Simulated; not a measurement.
# MgH₂+ (doublet): correlated methods under varied settings at angle H2–Mg1–H3 = 141.0°

Aim: run MgH₂+ (doublet) at one geometry under a spread of methods and options, and see what each costs and gives.

Computed with an electronic-structure code, Gaussian basis. Level: the settings change from run to run.

38 further runs of the same task are left out: 33 that didn't finish, 5 set aside as unsound or not needed.

## 1. The geometry

The geometry derives from a PBE0/def2-TZVP stationary point (not a proven minimum). One angle is set to the value named; bond lengths are kept.

3 atoms, charge 1, spin multiplicity 2.

Atoms are counted from 1 here; the program's logs count them from 0.

Bond lengths: Mg1–H2 1.795 Å, Mg1–H3 1.795 Å. Angles: H2–Mg1–H3 141.0°.

## 2. MP2 on ROHF/6-31G*

Input file in.yaml:

```yaml
crystal:
  periodic: [false, false, false]
  atoms:
    - {symbol: Mg, position_ang: [-0.045893, 0.000000, 0.000000]}
    - {symbol: H, position_ang: [0.553324, 0.000000, -1.692136]}
    - {symbol: H, position_ang: [0.553324, 0.000000, 1.692136]}
basis:
  gaussian: {orbitals: "6-31G*"}
total_charge: 1
magnetization: {spin_polarized: false, initial_magnetization: 1}
hamiltonian: {pseudopotentials: {relativity: scalar}}
correlation: {method: mp2, electrons: outside_noble_gas}
```

The run is started by

```sh
$ dft run in.yaml --threads 1 --pin off --events-out ev --progress --plain --max-ram 2393MiB
```

Standard output:

```text
Functional definition: HF
  name "HF"
  cite "Fock, Z. Phys. 61, 126 (1930) doi:10.1007/BF01340294"
  parent pbe
  exchange = exact_x
  correlation = 0
201 factors; integrals over basis functions are off by at most 2.3e-4 eV
mean field evaluation 1: about -5459.5739 eV, gradient 3.9e0 eV
mean field evaluation 2: about -5459.5918 eV, gradient 3.9e0 eV
mean field evaluation 4: about -5459.7513 eV, gradient 1.4e-1 eV
mean field evaluation 8: about -5459.7515 eV, gradient 5.5e-5 eV
mean field evaluation 16: about -5459.7515 eV, gradient 1.3e-6 eV
mean field evaluation 32: about -5459.7515 eV, gradient 1.0e-4 eV
mean field -5460.07254400 eV, -200.6539650219 hartree, gradient 2.5e-6 eV, S^2 0.750000; 3 other end points of the search recorded, 0 dependent functions left out
5 core orbitals not correlated: weight in the atoms' cores, before any rotation towards them, 1.000 or more for the frozen orbitals, at most 0.000 for the correlated occupied ones
reference -5460.07254400 eV, -200.6539650219 hartree; 2, 1 occupied and 16, 17 virtual orbitals, 201 factors
second order -0.58762943 eV of doubles, -0.02572515 eV of singles
Total energy: -5460.68589858 eV, -200.6765053869 hartree
Relativity: scalar
```

Wall time 0.18 s (1 thread of Arm Neoverse V1, shared host).

## 3. BCCD on ROHF/cc-pVDZ

Input file in.yaml:

```yaml
crystal:
  periodic: [false, false, false]
  atoms:
    - {symbol: Mg, position_ang: [-0.045893, 0.000000, 0.000000]}
    - {symbol: H, position_ang: [0.553324, 0.000000, -1.692136]}
    - {symbol: H, position_ang: [0.553324, 0.000000, 1.692136]}
basis:
  gaussian: {orbitals: cc-pVDZ}
total_charge: 1
magnetization: {spin_polarized: false, initial_magnetization: 1}
correlation: {method: bccd, electrons: outside_noble_gas}
```

The command is unchanged.

Standard output, cut to the lines that bear on the results:

```text
Functional definition: HF
  name "HF"
  cite "Fock, Z. Phys. 61, 126 (1930) doi:10.1007/BF01340294"
  parent pbe
[...]
248 factors; integrals over basis functions are off by at most 1.1e-3 eV
[...]
mean field -5452.90673416 eV, -200.3906263676 hartree, gradient 2.5e-6 eV, S^2 0.750000; 5 other end points of the search recorded, 0 dependent functions left out
[...]
determinant -5452.90673416 eV, -200.3906263676 hartree, with singles and doubles -5454.14527192 eV, -200.4361417908 hartree
determinant -5452.55054971 eV, -200.3775368304 hartree, with singles and doubles -5454.28738030 eV, -200.4413641773 hartree
determinant -5450.99941383 eV, -200.3205336382 hartree, with singles and doubles -5452.75686644 eV, -200.3851188303 hartree
determinant -5452.90673416 eV, -200.3906263676 hartree, with singles and doubles -5454.21491531 eV, -200.4387011380 hartree
determinant -5452.55054971 eV, -200.3775368304 hartree, with singles and doubles -5454.25131623 eV, -200.4400388470 hartree
determinant -5452.90673416 eV, -200.3906263676 hartree, with singles and doubles -5454.24886713 eV, -200.4399488444 hartree
determinant -5452.55054971 eV, -200.3775368304 hartree, with singles and doubles -5454.26635803 eV, -200.4405916232 hartree
5 core orbitals not correlated: weight in the atoms' cores, before any rotation towards them, 1.000 or more for the frozen orbitals, at most 0.000 for the correlated occupied ones
reference -5452.55054971 eV, -200.3775368304 hartree; 2, 1 occupied and 21, 22 virtual orbitals, 248 factors
second order -1.00421801 eV of doubles, -0.24350756 eV of singles
cycle   1  -1.73172758 eV  change   -1.6e-2 eV  update   6.1e-3
[...]
cycle  13  -1.72421651 eV  change   -9.7e-8 eV  update   2.7e-7
WARN: these amplitudes may be one of several solutions (largest doubles amplitude 0.14, level shift 6.41 eV)
Total energy: -5454.27476622 eV, -200.4409006184 hartree
```

Run time: 0.94 s. Hardware: 1 thread of Arm Neoverse V1, shared host.

From the report: correlation -1.7242 eV; largest double amplitude 0.14. The report flags that the cluster equations may have other roots.

## 4. CCSD(T) on UHF/pcseg-2

Input file in.yaml:

```yaml
crystal:
  periodic: [false, false, false]
  atoms:
    - {symbol: Mg, position_ang: [-0.045893, 0.000000, 0.000000]}
    - {symbol: H, position_ang: [0.553324, 0.000000, -1.692136]}
    - {symbol: H, position_ang: [0.553324, 0.000000, 1.692136]}
basis:
  gaussian: {orbitals: pcseg-2}
total_charge: 1
magnetization: {spin_polarized: true, initial_magnetization: 1}
correlation: {method: ccsd_t, electrons: valence}
scf: {omitted_lower_state_checks: [cluster_reference]}
output: {forces: true}
```

Launched as before.

Standard output, cut to the lines that bear on the results:

```text
Functional definition: HF
  name "HF"
  cite "Fock, Z. Phys. 61, 126 (1930) doi:10.1007/BF01340294"
  parent pbe
[...]
309 factors; integrals over basis functions are off by at most 1.3e-3 eV
[...]
mean field -5453.21040858 eV, -200.4017861966 hartree, gradient 3.5e-6 eV, S^2 0.967833; 2 other end points of the search recorded, 0 dependent functions left out
1 core orbitals not correlated: weight in the atoms' cores, before any rotation towards them, 1.000 or more for the frozen orbitals, at most 0.000 for the correlated occupied ones
reference -5453.21040858 eV, -200.4017861966 hartree; 6, 5 occupied and 40, 41 virtual orbitals, 309 factors
second order -1.10412603 eV of doubles, -0.00000000 eV of singles
cycle   1  -1.26920183 eV  change   -1.9e-1 eV  update   5.9e-2
[...]
cycle  15  -1.61056362 eV  change   -1.8e-7 eV  update   1.6e-7
perturbative correction -0.02143189 eV, -0.0007876073 hartree
WARN: these amplitudes may be one of several solutions (largest doubles amplitude 0.13, level shift 0.77 eV)
[...]
Total energy: -5454.84240408 eV, -200.4617609251 hartree
Atom 0 at    -0.045893     0.000000     0.000000 Å, force    -0.114158    -0.000000    -0.000000 eV/Å
Atom 1 at     0.553324     0.000000    -1.692136 Å, force     0.057079     0.000000    -0.123971 eV/Å
Atom 2 at     0.553324     0.000000     1.692136 Å, force     0.057079     0.000000     0.123971 eV/Å
Dipole moment:    -0.257739     0.000000     0.000000 e Å
Checks for a lower state left out: cluster_reference
```

Wall time 4.4 s (1 thread of Arm Neoverse V1, shared host).

From the report: ⟨S²⟩ of the determinant 0.968 (pure doublet: 0.75); correlation -1.6320 eV; T1 0.036; largest double amplitude 0.13. The report flags that the cluster equations may have other roots.

## 5. CCSDT on ROHF/def2-SVP

Input file in.yaml:

```yaml
crystal:
  periodic: [false, false, false]
  atoms:
    - {symbol: Mg, position_ang: [-0.045893, 0.000000, 0.000000]}
    - {symbol: H, position_ang: [0.553324, 0.000000, -1.692136]}
    - {symbol: H, position_ang: [0.553324, 0.000000, 1.692136]}
basis:
  gaussian: {orbitals: def2-SVP}
total_charge: 1
magnetization: {spin_polarized: false, initial_magnetization: 1}
correlation: {method: ccsdt, electrons: all, diis_vectors: 12}
scf: {lower_state_search: light}
```

Same command.

Standard output, cut to the lines that bear on the results:

```text
Functional definition: HF
  name "HF"
  cite "Fock, Z. Phys. 61, 126 (1930) doi:10.1007/BF01340294"
  parent pbe
[...]
416 factors; integrals over basis functions are off by at most 1.5e-7 eV
[...]
mean field -5450.88678852 eV, -200.3163947343 hartree, gradient 1.4e-6 eV, S^2 0.750000; 5 other end points of the search recorded, 0 dependent functions left out
[...]
determinant -5450.88678852 eV, -200.3163947343 hartree, with singles and doubles -5452.28809448 eV, -200.3678917786 hartree
determinant -5450.51741355 eV, -200.3028204545 hartree, with singles and doubles -5452.40082215 eV, -200.3720344441 hartree
determinant -5449.01656933 eV, -200.2476654467 hartree, with singles and doubles -5450.92829763 eV, -200.3179201661 hartree
determinant -5450.88678852 eV, -200.3163947343 hartree, with singles and doubles -5452.33806049 eV, -200.3697279956 hartree
determinant -5450.51741355 eV, -200.3028204545 hartree, with singles and doubles -5452.37694204 eV, -200.3711568662 hartree
determinant -5450.88678852 eV, -200.3163947343 hartree, with singles and doubles -5452.37324776 eV, -200.3710211040 hartree
determinant -5450.51741355 eV, -200.3028204545 hartree, with singles and doubles -5452.38836139 eV, -200.3715765196 hartree
reference -5450.51741355 eV, -200.3028204545 hartree; 7, 6 occupied and 21, 22 virtual orbitals, 416 factors
second order -1.16377937 eV of doubles, -0.24531572 eV of singles
cycle   1  -1.47036502 eV  change   -3.7e-1 eV  update   6.9e-2
[...]
cycle  17  -1.90315844 eV  change    1.2e-7 eV  update   1.9e-7
WARN: these amplitudes may be one of several solutions (largest doubles amplitude 0.14, level shift 6.37 eV)
Total energy: -5452.42057199 eV, -200.3727602372 hartree
```

Wall time 8 s (1 thread of Arm Neoverse V1, shared host).

From the report: correlation -1.9032 eV; T1 0.031; largest double amplitude 0.14. The report flags that the cluster equations may have other roots.

## 6. The runs in one table

 † marks a result that the program doubts.

```csv
level,correlated,functions,energy (eV),time
MP2 on ROHF/6-31G* (relativity set),outside noble gas,23,-5460.6859,0.18 s
BCCD on ROHF/cc-pVDZ †,outside noble gas,28,-5454.2748,0.94 s
CCSD(T) on UHF/pcseg-2 †,valence,47,-5454.8424,4.4 s
CCSDT on ROHF/def2-SVP †,all,28,-5452.4206,8 s
```

## 7. Outcome

| quantity | value |
| --- | --- |
| runs | 4 |
| quickest | MP2 on ROHF/6-31G* (relativity set), 0.18 s |
| slowest | CCSDT on ROHF/def2-SVP †, 8 s |

**Reading.** Total energies in different bases, with other cores or another treatment of relativity can't be set against each other. CCSDT on ROHF/def2-SVP † took 44 times as long as MP2 on ROHF/6-31G* (relativity set); the jobs differ in more than the method.
